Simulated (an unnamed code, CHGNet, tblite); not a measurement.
## Ladder of methods for the c axis length of chalcopyrite ZnGeP2

Reference value: 10.74 Å (measured, temperature not stated, no zero-point or thermal correction; as tabulated in Rashkeev et al. (1999), arXiv:cond-mat/9809378).

```csv
level (code),value (Å)
IPEA1-xTB (tblite),10.838
CHGNet 0.3.0 (CHGNet),[?]
LDA (unnamed code),[?]
PBE (unnamed code),10.844
PBEsol (unnamed code),10.708
PBE-D3(BJ) (unnamed code),10.711
HSE06 (unnamed code),10.742
```

Fill in the missing entries.


- CHGNet 0.3.0 (CHGNet), value (Å): 10.788
- LDA (unnamed code), value (Å): 10.625

Differences against the reference: IPEA1-xTB +0.91 %, CHGNet 0.3.0 +0.45 %, LDA -1.07 %, PBE +0.97 %, PBEsol -0.30 %, PBE-D3(BJ) -0.27 %, HSE06 +0.02 %.

The reference's temperature isn't stated, so close values are not ranked against it.

The reference has no zero-point or thermal correction, while the calculations are for a static lattice, so the differences are not the levels' errors alone. A static lattice is as a rule a little smaller than the measured one.  IPEA1-xTB: this parameter set was refitted to ionisation energies, not structures. IPEA1-xTB: the run uses a supercell at the zone centre in place of a k mesh. Cutoffs and k meshes differ between the levels. The unnamed code's density-functional and Hartree–Fock values are scalar-relativistic unless marked +SOC, with PAW data made under PBE.

Machine-learned potentials (CHGNet 0.3.0) are trained on DFT data, which may include these solids.

Differences are worked out from the printed values.
